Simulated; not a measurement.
For rutile PbO₂, PBE-D4 (PAW) gives:

| Property | Value |
|---|---|
| lattice parameter a | 5.022 Å |
| lattice parameter c | 3.442 Å |
| enthalpy of formation | -0.900 eV/atom |

The PBE-D4 run warned that a distance in the relaxed structure lies near a switch of the dispersion term, which can move the cell.

Problem. What does r²SCAN (PAW) give for the same quantities?

Solution. 
- lattice constant a: 4.986 Å (drops by 0.7 %)
- lattice parameter c: 3.405 Å (decreases by 1.1 %)
- formation enthalpy: -0.963 eV/atom (moves by -0.063 eV/atom)

For comparison: lattice constant a 4.958 Å (measured, room temperature, no zero-point or thermal correction, sources range from 4.950 to 4.958; as tabulated in Hiroi (2015), arXiv:1503.02262); lattice parameter c 3.388 Å (measured, room temperature, not corrected to a static lattice; as tabulated in Hiroi (2015), arXiv:1503.02262); formation enthalpy -0.948 eV/atom (measured, 298 K, not corrected to a static lattice; as tabulated in Friedrich et al. (2018), arXiv:1811.08952).

Changes are worked out from the printed values.

Unless a cell is named, each level is at its own relaxed cell (PBE-D4 14.47, r²SCAN 14.11 Å³/atom).

Levels without +SOC leave out spin–orbit coupling, which shifts energies and cells of such heavy elements.

The program's density-functional and Hartree–Fock values are scalar-relativistic unless marked +SOC, with PAW data made under PBE.
